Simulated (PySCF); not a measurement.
# CS2: core binding energies at several levels of theory, part 3 of 3

PySCF 2.14.0. Atoms count from 0.

### Step 13. Core-electron binding energies: SCAN, X2C

Job settings and geometry (Å):

```
{"job": {"kind": "xps", "basis": "def2-TZVP"}, "charge": 0, "multiplicity": 1}
S     -1.441070     0.389731     0.004031
C      0.079784     0.061600    -0.006624
S      1.600507    -0.266789    -0.017275
```

Method: delta-SCF UKS SCAN, def2-TZVP on the ionised atom, pcseg-1 elsewhere, spin-free X2C.

The log of the run:

```text
ground state, core basis on atom 0 (S), 69 functions
  cycle   1  E = -836.46302736  |g| = 1.30e-01
  cycle   2  E = -836.45792236  |g| = 1.67e-01
  cycle   3  E = -836.46004078  |g| = 1.44e-01
  cycle   4  E = -836.46809230  |g| = 1.13e-02
  cycle   5  E = -836.46806973  |g| = 1.23e-02
  cycle   6  E = -836.46811116  |g| = 2.01e-03
  cycle   7  E = -836.46811339  |g| = 2.57e-04
  E(ground) = -836.48348774 Eh
hole in S 1s of atom 0
  cycle   1  E = -744.17231110  |g| = 3.45e+00
  cycle   2  E = -743.24217028  |g| = 2.18e+00
  cycle   3  E = -741.71493948  |g| = 2.17e+00
  cycle   4  E = -744.95091517  |g| = 6.87e-01
  cycle   5  E = -744.77017095  |g| = 9.56e-01
  cycle   6  E = -745.24912420  |g| = 7.02e-02
  cycle   7  E = -745.25197734  |g| = 2.00e-02
  cycle   8  E = -745.25222396  |g| = 5.87e-03
  cycle   9  E = -745.25224745  |g| = 9.61e-04
  cycle  10  E = -745.25224956  |g| = 3.07e-04
  E(ion) = -745.26374609 Eh   <S^2> = 0.7516   hole on atom = 1.000   binding energy = 2482.216 eV
hole in S 2p of atom 0
  cycle   1  E = -829.73804249  |g| = 1.46e+00
  cycle   2  E = -828.57124718  |g| = 1.67e+00
  cycle   3  E = -829.39233586  |g| = 9.52e-01
  cycle   4  E = -830.13641805  |g| = 2.19e-01
  cycle   5  E = -830.16169030  |g| = 1.13e-01
  cycle   6  E = -830.16677428  |g| = 6.17e-02
  cycle   7  E = -830.16876174  |g| = 1.26e-02
  cycle   8  E = -830.16886893  |g| = 2.49e-03
  cycle   9  E = -830.16887190  |g| = 6.28e-04
  cycle  10  E = -830.16887486  |g| = 3.46e-04
  E(ion) = -830.19335412 Eh   <S^2> = 0.7535   hole on atom = 1.001   binding energy = 171.163 eV
  2p3/2 = 170.663 eV   2p1/2 = 171.868 eV
ground state, core basis on atom 1 (C), 67 functions
  cycle   1  E = -836.45464616  |g| = 4.69e-02
  cycle   2  E = -836.44849345  |g| = 1.44e-01
  cycle   3  E = -836.45517542  |g| = 1.84e-02
  cycle   4  E = -836.45526137  |g| = 1.02e-02
  cycle   5  E = -836.45529302  |g| = 1.29e-03
  cycle   6  E = -836.45529502  |g| = 2.05e-04
  E(ground) = -836.48397349 Eh
hole in C 1s of atom 1
  cycle   1  E = -825.08198891  |g| = 1.48e+00
  cycle   2  E = -823.54534847  |g| = 2.12e+00
  cycle   3  E = -825.33830935  |g| = 7.98e-01
  cycle   4  E = -825.62696754  |g| = 2.39e-01
  cycle   5  E = -825.65386987  |g| = 5.46e-02
  cycle   6  E = -825.64586346  |g| = 1.18e-01
  cycle   7  E = -825.65575788  |g| = 1.02e-02
  cycle   8  E = -825.65586163  |g| = 2.83e-03
  cycle   9  E = -825.65586791  |g| = 1.67e-03
  cycle  10  E = -825.65587308  |g| = 3.09e-04
  E(ion) = -825.68644900 Eh   <S^2> = 0.7984   hole on atom = 1.000   binding energy = 293.816 eV
```

It took 1.8 s on 1 thread of Intel Xeon 6975P-C, shared host; peak memory 0.35 GiB.

The holes in one table. −ε is the ground-state orbital energy:

| hole | stands for | environment | ΔSCF (eV; 2p as the shell's mean) | −ε (eV) | ⟨S²⟩ | measured (eV) |
| --- | --- | --- | --- | --- | --- | --- |
| S1s on S0 | S0, S2 | thione sulfur | 2482.22 | 2417.2 | 0.752 | 2478.10 |
| S2p on S0 | S0, S2 | thione sulfur | 171.06 | 159.3 | 0.753 | – |
| C1s on C1 | C1 | central carbon of a heterocumulene | 293.82 | 277.1 | 0.798 | 293.10 |

Measured: gas; Zheng, Zhang, Jin, Southworth, Cheng, Phys. Chem. Chem. Phys. 2022, 24, 13587; gas; Theoretical prediction of core-level binding energies: analysis of unexpected errors, J. Phys. Chem. A 2024 (PMC10860126).

Each hole run stands for the others of its class of like atoms.

With the spin-orbit splitting: S0 2p3/2 170.66, 2p1/2 171.87 eV. The table gives each 2p level as the mean over the whole 2p shell (two parts 2p3/2, one part 2p1/2), which differs a little from the single hole in the log.

### Step 14. Core-electron binding energies: SCAN, X2C

Job settings and geometry (Å):

```
{"job": {"kind": "xps", "basis": "unc-def2-TZVP"}, "charge": 0, "multiplicity": 1}
S     -1.441070     0.389731     0.004031
C      0.079784     0.061600    -0.006624
S      1.600507    -0.266789    -0.017275
```

Level: delta-SCF UKS SCAN, unc-def2-TZVP on the ionised atom, pcseg-1 elsewhere, spin-free X2C.

The log of the run:

```text
ground state, core basis on atom 0 (S), 95 functions
  cycle   1  E = -836.58958874  |g| = 1.48e-01
  cycle   2  E = -836.58352806  |g| = 1.80e-01
  cycle   3  E = -836.58452061  |g| = 1.64e-01
  cycle   4  E = -836.59470704  |g| = 1.80e-02
  cycle   5  E = -836.59471376  |g| = 1.46e-02
  cycle   6  E = -836.59476968  |g| = 3.52e-03
  cycle   7  E = -836.59477181  |g| = 3.81e-04
  E(ground) = -836.60822456 Eh
hole in S 1s of atom 0
  cycle   1  E = -744.31996518  |g| = 5.08e+00
  cycle   2  E = -743.38506967  |g| = 2.58e+00
  cycle   3  E = -739.83103523  |g| = 2.82e+00
  cycle   4  E = -745.18439816  |g| = 7.47e-01
  cycle   5  E = -744.66830784  |g| = 1.26e+00
  cycle   6  E = -745.53205755  |g| = 9.17e-02
  cycle   7  E = -745.53688841  |g| = 1.22e-02
  cycle   8  E = -745.53690606  |g| = 1.03e-02
  cycle   9  E = -745.53697944  |g| = 2.51e-03
  cycle  10  E = -745.53698366  |g| = 4.82e-04
  E(ion) = -745.54466772 Eh   <S^2> = 0.7517   hole on atom = 1.000   binding energy = 2477.966 eV
hole in S 2p of atom 0
  cycle   1  E = -829.87195089  |g| = 1.53e+00
  cycle   2  E = -828.67084333  |g| = 1.78e+00
  cycle   3  E = -829.53037236  |g| = 9.62e-01
  cycle   4  E = -830.26881022  |g| = 2.66e-01
  cycle   5  E = -830.30696645  |g| = 1.15e-01
  cycle   6  E = -830.31005550  |g| = 8.58e-02
  cycle   7  E = -830.31380020  |g| = 1.59e-02
  cycle   8  E = -830.31394835  |g| = 3.41e-03
  cycle   9  E = -830.31395631  |g| = 7.81e-04
  cycle  10  E = -830.31395683  |g| = 4.03e-04
  E(ion) = -830.33612855 Eh   <S^2> = 0.7534   hole on atom = 1.001   binding energy = 170.672 eV
  2p3/2 = 170.167 eV   2p1/2 = 171.394 eV
ground state, core basis on atom 1 (C), 82 functions
  cycle   1  E = -836.45729127  |g| = 1.20e-01
  cycle   2  E = -836.45009439  |g| = 1.54e-01
  cycle   3  E = -836.45257888  |g| = 1.22e-01
  cycle   4  E = -836.45746386  |g| = 4.24e-02
  cycle   5  E = -836.45801618  |g| = 4.31e-03
  cycle   6  E = -836.45802339  |g| = 9.42e-04
  cycle   7  E = -836.45801993  |g| = 5.21e-05
  E(ground) = -836.48640709 Eh
hole in C 1s of atom 1
  cycle   1  E = -825.08120062  |g| = 1.52e+00
  cycle   2  E = -823.46204603  |g| = 2.33e+00
  cycle   3  E = -825.47192231  |g| = 6.53e-01
  cycle   4  E = -825.62312125  |g| = 3.25e-01
  cycle   5  E = -825.67253291  |g| = 2.89e-02
  cycle   6  E = -825.66720985  |g| = 8.99e-02
  cycle   7  E = -825.67294045  |g| = 1.11e-02
  cycle   8  E = -825.67305219  |g| = 2.62e-03
  cycle   9  E = -825.67306549  |g| = 1.15e-03
  cycle  10  E = -825.67306819  |g| = 2.64e-04
  E(ion) = -825.70377327 Eh   <S^2> = 0.8041   hole on atom = 1.000   binding energy = 293.410 eV
```

Run time: 2.2 s. Hardware: 1 thread of Intel Xeon 6975P-C, shared host; peak memory 0.35 GiB.

Binding energies by hole, beside the orbital energy of the ground state; the difference holds orbital relaxation and, for a density functional, its self-interaction error:

| hole | stands for | environment | ΔSCF (eV; 2p as the shell's mean) | −ε (eV) | ⟨S²⟩ | measured (eV) |
| --- | --- | --- | --- | --- | --- | --- |
| S1s on S0 | S0, S2 | thione sulfur | 2477.97 | 2415.9 | 0.752 | 2478.10 |
| S2p on S0 | S0, S2 | thione sulfur | 170.58 | 159.1 | 0.753 | – |
| C1s on C1 | C1 | central carbon of a heterocumulene | 293.41 | 277.2 | 0.804 | 293.10 |

Measured: gas; Zheng, Zhang, Jin, Southworth, Cheng, Phys. Chem. Chem. Phys. 2022, 24, 13587; gas; Theoretical prediction of core-level binding energies: analysis of unexpected errors, J. Phys. Chem. A 2024 (PMC10860126).

Each hole run stands for the others of its class of like atoms.

With the spin-orbit splitting: S0 2p3/2 170.17, 2p1/2 171.39 eV. The table gives each 2p level as the mean over the whole 2p shell (two parts 2p3/2, one part 2p1/2), which differs a little from the single hole in the log.

### Step 15. Core holes by ΔSCF: SCAN, non-relativistic

Job settings and geometry (Å):

```
{"job": {"kind": "xps", "x2c": false}, "charge": 0, "multiplicity": 1}
S     -1.441070     0.389731     0.004031
C      0.079784     0.061600    -0.006624
S      1.600507    -0.266789    -0.017275
```

Method: delta-SCF UKS SCAN, pcX-2 on the ionised atom, pcseg-1 elsewhere, non-relativistic.

The log of the run:

```text
ground state, core basis on atom 0 (S), 92 functions
  cycle   1  E = -834.51709911  |g| = 4.02e-01
  cycle   2  E = -834.51153489  |g| = 1.70e-01
  cycle   3  E = -834.46213175  |g| = 3.93e-01
  cycle   4  E = -834.52049488  |g| = 5.52e-02
  cycle   5  E = -834.52114264  |g| = 2.49e-02
  cycle   6  E = -834.52130043  |g| = 1.01e-02
  cycle   7  E = -834.52132453  |g| = 1.04e-03
  cycle   8  E = -834.52132698  |g| = 1.68e-04
  E(ground) = -834.53718496 Eh
hole in S 1s of atom 0
  cycle   1  E = -742.54013335  |g| = 5.03e+00
  cycle   2  E = -741.73061783  |g| = 2.51e+00
  cycle   3  E = -738.76653275  |g| = 2.63e+00
  cycle   4  E = -743.42434978  |g| = 7.22e-01
  cycle   5  E = -742.97769078  |g| = 1.19e+00
  cycle   6  E = -743.74318439  |g| = 7.97e-02
  cycle   7  E = -743.74671073  |g| = 1.32e-02
  cycle   8  E = -743.74678907  |g| = 3.38e-03
  cycle   9  E = -743.74679487  |g| = 9.76e-04
  cycle  10  E = -743.74679485  |g| = 5.38e-04
  cycle  11  E = -743.74679667  |g| = 2.75e-04
  E(ion) = -743.75583610 Eh   <S^2> = 0.7517   hole on atom = 1.000   binding energy = 2470.286 eV
hole in S 2p of atom 0
  cycle   1  E = -827.80066391  |g| = 1.52e+00
  cycle   2  E = -826.69684101  |g| = 1.73e+00
  cycle   3  E = -827.48215985  |g| = 9.48e-01
  cycle   4  E = -828.20289857  |g| = 2.41e-01
  cycle   5  E = -828.23311080  |g| = 1.11e-01
  cycle   6  E = -828.23681258  |g| = 7.38e-02
  cycle   7  E = -828.23963941  |g| = 1.42e-02
  cycle   8  E = -828.23976622  |g| = 3.03e-03
  cycle   9  E = -828.23977404  |g| = 7.61e-04
  cycle  10  E = -828.23977407  |g| = 3.88e-04
  E(ion) = -828.26383794 Eh   <S^2> = 0.7535   hole on atom = 1.001   binding energy = 170.706 eV
  2p3/2 = 170.209 eV   2p1/2 = 171.420 eV
ground state, core basis on atom 1 (C), 81 functions
  cycle   1  E = -834.49464420  |g| = 5.29e-02
  cycle   2  E = -834.49117530  |g| = 1.11e-01
  cycle   3  E = -834.49465824  |g| = 3.21e-02
  cycle   4  E = -834.49479225  |g| = 2.77e-02
  cycle   5  E = -834.49503899  |g| = 2.43e-03
  cycle   6  E = -834.49504315  |g| = 3.12e-04
  E(ground) = -834.52394798 Eh
hole in C 1s of atom 1
  cycle   1  E = -823.12205266  |g| = 1.51e+00
  cycle   2  E = -821.53123054  |g| = 2.32e+00
  cycle   3  E = -823.52558952  |g| = 6.30e-01
  cycle   4  E = -823.66467198  |g| = 3.22e-01
  cycle   5  E = -823.70911394  |g| = 7.70e-02
  cycle   6  E = -823.69562431  |g| = 1.57e-01
  cycle   7  E = -823.71324616  |g| = 7.19e-03
  cycle   8  E = -823.71330239  |g| = 2.45e-03
  cycle   9  E = -823.71331319  |g| = 1.09e-03
  cycle  10  E = -823.71331483  |g| = 3.22e-04
  E(ion) = -823.74456707 Eh   <S^2> = 0.8024   hole on atom = 1.000   binding energy = 293.322 eV
```

It took 2.1 s on 1 thread of Intel Xeon 6975P-C, shared host; peak memory 0.35 GiB.

The holes in one table. −ε is the ground-state orbital energy:

| hole | stands for | environment | ΔSCF (eV; 2p as the shell's mean) | −ε (eV) | ⟨S²⟩ | measured (eV) |
| --- | --- | --- | --- | --- | --- | --- |
| S1s on S0 | S0, S2 | thione sulfur | 2470.29 | 2408.6 | 0.752 | 2478.10 |
| S2p on S0 | S0, S2 | thione sulfur | 170.61 | 159.2 | 0.753 | – |
| C1s on C1 | C1 | central carbon of a heterocumulene | 293.32 | 277.1 | 0.802 | 293.10 |

Measured: gas; Zheng, Zhang, Jin, Southworth, Cheng, Phys. Chem. Chem. Phys. 2022, 24, 13587; gas; Theoretical prediction of core-level binding energies: analysis of unexpected errors, J. Phys. Chem. A 2024 (PMC10860126).

Each hole run stands for the others of its class of like atoms.

With the spin-orbit splitting: S0 2p3/2 170.21, 2p1/2 171.42 eV. The table gives each 2p level as the mean over the whole 2p shell (two parts 2p3/2, one part 2p1/2), which differs a little from the single hole in the log.

### Step 16. What came out

The summary covers parts 1 to 3.

```
                                          quantity           value
                                       point group           Dinfh
              rotational constants (main isotopes)  3.26, 3.26 GHz
                  S1s binding energies, SCAN/pcX-2   S0 2478.01 eV
                  S2p binding energies, SCAN/pcX-2    S0 170.59 eV
                  C1s binding energies, SCAN/pcX-2    C1 293.42 eV
                S1s binding energies, r2SCAN/pcX-2   S0 2477.56 eV
                S2p binding energies, r2SCAN/pcX-2    S0 170.63 eV
                C1s binding energies, r2SCAN/pcX-2    C1 293.38 eV
                 S1s binding energies, B3LYP/pcX-2   S0 2475.88 eV
                 S2p binding energies, B3LYP/pcX-2    S0 170.33 eV
                 C1s binding energies, B3LYP/pcX-2    C1 293.55 eV
                  S1s binding energies, PBE0/pcX-2   S0 2475.24 eV
                  S2p binding energies, PBE0/pcX-2    S0 170.14 eV
                  C1s binding energies, PBE0/pcX-2    C1 293.19 eV
                   S1s binding energies, PBE/pcX-2   S0 2473.87 eV
                   S2p binding energies, PBE/pcX-2    S0 169.75 eV
                   C1s binding energies, PBE/pcX-2    C1 292.38 eV
                  S1s binding energies, TPSS/pcX-2   S0 2476.42 eV
                  S2p binding energies, TPSS/pcX-2    S0 169.74 eV
                  C1s binding energies, TPSS/pcX-2    C1 293.14 eV
                    S1s binding energies, HF/pcX-2   S0 2478.87 eV
                    S2p binding energies, HF/pcX-2    S0 169.98 eV
             S1s binding energies, CAM-B3LYP/pcX-2   S0 2476.37 eV
             S2p binding energies, CAM-B3LYP/pcX-2    S0 170.24 eV
             C1s binding energies, CAM-B3LYP/pcX-2    C1 293.80 eV
                  S1s binding energies, SCAN/pcX-1   S0 2478.09 eV
                  S2p binding energies, SCAN/pcX-1    S0 170.77 eV
                  C1s binding energies, SCAN/pcX-1    C1 293.39 eV
               S1s binding energies, SCAN/cc-pCVTZ   S0 2476.99 eV
               S2p binding energies, SCAN/cc-pCVTZ    S0 170.60 eV
               C1s binding energies, SCAN/cc-pCVTZ    C1 293.48 eV
              S1s binding energies, SCAN/def2-TZVP   S0 2482.22 eV
              S2p binding energies, SCAN/def2-TZVP    S0 171.06 eV
              C1s binding energies, SCAN/def2-TZVP    C1 293.82 eV
          S1s binding energies, SCAN/unc-def2-TZVP   S0 2477.97 eV
          S2p binding energies, SCAN/unc-def2-TZVP    S0 170.58 eV
          C1s binding energies, SCAN/unc-def2-TZVP    C1 293.41 eV
S1s binding energies, SCAN/pcX-2, non-relativistic   S0 2470.29 eV
S2p binding energies, SCAN/pcX-2, non-relativistic    S0 170.61 eV
C1s binding energies, SCAN/pcX-2, non-relativistic    C1 293.32 eV
```

In words: Single values in the summary come from the first run of each kind that ended normally (SCAN/pcX-2), which need not be the best level. At SCAN/pcX-2, against 2 measured binding energies, the mean signed error is +0.12 eV. At B3LYP/pcX-2, against 2 measured binding energies, the mean signed error is -0.88 eV. At PBE0/pcX-2, against 2 measured binding energies, the mean signed error is -1.39 eV. At TPSS/pcX-2, against 2 measured binding energies, the mean signed error is -0.82 eV. At HF/pcX-2 the measured binding energy compared here is missed by +0.77 eV. At CAM-B3LYP/pcX-2, against 2 measured binding energies, the mean signed error is -0.52 eV. At SCAN/pcX-1, against 2 measured binding energies, the mean signed error is +0.14 eV. At SCAN/cc-pCVTZ, against 2 measured binding energies, the mean signed error is -0.36 eV. At SCAN/def2-TZVP, against 2 measured binding energies, the mean signed error is +2.42 eV.
